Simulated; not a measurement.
Bi2Te3 (R-3m): measured values beside static-lattice DFT from the program (plane waves, PAW), each functional on its own relaxed cell.

Basis and source of the measured values:
- a, c: temperature not stated; as given in Xin Luo, Michael B. Sullivan, Su Ying Quek, Physical Review B (2012), arXiv:1308.1523
- B₀: temperature not stated; sources disagree; as given in Cormac Toher, Corey Oses, Jose J. Plata et al., Physical Review Materials (2017), arXiv:1611.05714
- K_Hill: temperature not stated; as given in Cormac Toher, Corey Oses, Jose J. Plata et al., Physical Review Materials (2017), arXiv:1611.05714
- C11, C12, C13, C33, C44: temperature not stated; as given in arXiv:1811.08464
- ΔH_f: room temperature; 298 K; as given in Amanda Wang, Ryan Kingsbury, Matthew McDermott et al., Scientific Reports (2021), doi:10.1038/s41598-021-94550-5

```csv
quantity,measured,PBE,PBE+D3(BJ),r²SCAN,r²SCAN+D4
a (Å),?,4.448,4.387,4.418,4.401
c (Å),?,31.948,30.275,32.287,31.598
B₀ (GPa),?,–,34.5,–,23.5
K_Hill (GPa),?,–,38.0,–,–
C11 (GPa),?,–,74.9,–,–
C12 (GPa),?,–,18.3,–,–
C13 (GPa),?,–,27.3,–,–
C33 (GPa),?,–,49.4,–,–
C44 (GPa),?,–,34.8,–,–
ΔH_f (eV/atom),?,-0.24,-0.23,-0.27,-0.27
```

Problem. Fill in the missing entries.

Solution. 
- a (Å), measured: 4.386
- c (Å), measured: 30.497
- B₀ (GPa), measured: 37.0
- K_Hill (GPa), measured: 37.0
- C11 (GPa), measured: 68.5
- C12 (GPa), measured: 21.8
- C13 (GPa), measured: 27.0
- C33 (GPa), measured: 47.7
- C44 (GPa), measured: 27.4
- ΔH_f (eV/atom), measured: -0.16

Where the basis is not the static lattice, differences also hold thermal and zero-point effects, which the calculations leave out.

Weakly bound layers, chains or molecules computed without a dispersion correction, so cells and soft constants are ill determined: Bi2Te3, R-3m (Bi on 6c, Te on 3a, Te on 6c) with PBE; Bi2Te3, R-3m (Bi on 6c, Te on 6c, Te on 3a) with r²SCAN. All cells were relaxed under the symmetry of their starts (and spin orders); stability against distortions was not tested throughout. Spin–orbit coupling is left out wherever it is not named.

Potentials: the later of the program's two PAW sets.

The program is a plane-wave DFT code.

Formation energies count from the lowest solids of the elements computed at the same level, not from gases.
